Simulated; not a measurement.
# Al2H2 (triplet): inputs that go wrong at a displaced geometry (v1)

2 inputs are run for Al2H2 (triplet) as typed; the log has to tell whether the result can be used and what must change.

Program: an electronic-structure code, Gaussian basis. Level of theory: the settings change from run to run. These are calculated values, not measurements.

22 further runs of the same task are left out: 7 that didn't finish, 15 set aside as unsound or not needed.

**1. What is computed**

The geometry is a PBE0/def2-TZVP stationary point (not a proven minimum) with its atoms shifted at random (size 0.040 Å).

4 atoms, charge 0, spin multiplicity 3.

Atoms are counted from 1 here; the program's logs count them from 0.

Bond lengths: Al1–Al2 2.311 Å, Al1–H3 1.522 Å, Al2–H4 1.588 Å. Angles: Al2–Al1–H3 177.9°, Al1–Al2–H4 178.0°.

**2. Try 1**

Contents of in.yaml:

```yaml
crystal:
  periodic: [false, false, false]
  atoms:
    - {symbol: Al, position_ang: [0.001504, 0.282013, -1.088938]}
    - {symbol: Al, position_ang: [0.001504, -0.017987, -1.138938]}
    - {symbol: H, position_ang: [0.049468, 0.041323, 2.693004]}
    - {symbol: H, position_ang: [-0.053309, -0.021491, -2.726292]}
basis:
  gaussian: {orbitals: 6-31G}
magnetization: {spin_polarized: false, initial_magnetization: 2}
hamiltonian: {xc: hf, pseudopotentials: {relativity: none}}
output: {orbitals: {seedname: orbitals}}
```

Command:

```sh
dft run in.yaml --threads 1 --pin off --events-out ev --progress --plain --max-ram 2393MiB
```

Standard output:

```text
Functional definition: HF
  name "HF"
  cite "Fock, Z. Phys. 61, 126 (1930) doi:10.1007/BF01340294"
  parent pbe
  exchange = exact_x
  correlation = 0
361 factors; integrals over basis functions are off by at most 3.3e-4 eV
mean field evaluation 1: about -11336.6246 eV, gradient 7.1e1 eV
mean field evaluation 2: about -11337.7804 eV, gradient 7.2e1 eV
mean field evaluation 4: about -11345.9473 eV, gradient 1.2e0 eV
mean field evaluation 8: about -11345.9544 eV, gradient 9.7e-4 eV
a density is far from that of the atoms, so the factors are made again for it
392 factors; integrals over basis functions are off by at most 2.7e-4 eV
mean field evaluation 16: about -11345.9547 eV, gradient 3.9e-4 eV
mean field -11345.95470312 eV, -416.9561447752 hartree, gradient 1.5e-5 eV, S^2 2.000000; 0 other end points of the search recorded, 1 dependent functions left out
reference -11345.95470312 eV, -416.9561447752 hartree; 15, 13 occupied and 14, 16 virtual orbitals, 392 factors
Total energy: -11345.95470312 eV, -416.9561447752 hartree
```

It took 0.36 s on 1 thread of Arm Neoverse V1, shared host.

**Diagnosis.** The run converged, which proves nothing about the input. One atom lies on top of another. The shortest distance is 0.30 Å, against 1.52 Å in the geometry of step 1. Its energy belongs to another geometry. Fix: restore its position.

**3. Try 2**

Contents of in.yaml:

```yaml
crystal:
  periodic: [false, false, false]
  atoms:
    - {symbol: Al, position_ang: [0.002337, -0.001845, 1.172227]}
    - {symbol: Al, position_ang: [0.001504, -0.017987, -1.138938]}
    - {symbol: H, position_ang: [0.049468, 0.041323, 2.693004]}
    - {symbol: H, position_ang: [-0.053309, -0.021491, -2.726292]}
basis:
  gaussian: {orbitals: 6-31G}
correlation: {active_space: {window: {electrons: 4, orbitals: 4}}}
magnetization: {spin_polarized: true, initial_magnetization: 2}
```

Launched as before.

Standard output:

```text
Error: invalid value for `correlation.active_space`: it starts from restricted Hartree–Fock orbitals; set hamiltonian.xc: hf without magnetization.spin_polarized
```

Wall time 0.03 s (1 thread of Arm Neoverse V1, shared host).

What is wrong: The run was refused. An active space is asked on unrestricted orbitals. Fix: drop spin_polarized: true.

**4. How the runs ended**

```
try              level      ended                                              cause    time
  1           HF/6-31G  converged                    one atom lies on top of another  0.36 s
  2  CASSCF(4,4)/6-31G    refused  an active space is asked on unrestricted orbitals  0.03 s
```

1 converged, 1 refused. The input that converges on a wrong geometry or spin is the dangerous one: no error points at it, so geometry and ⟨S²⟩ have to be checked.
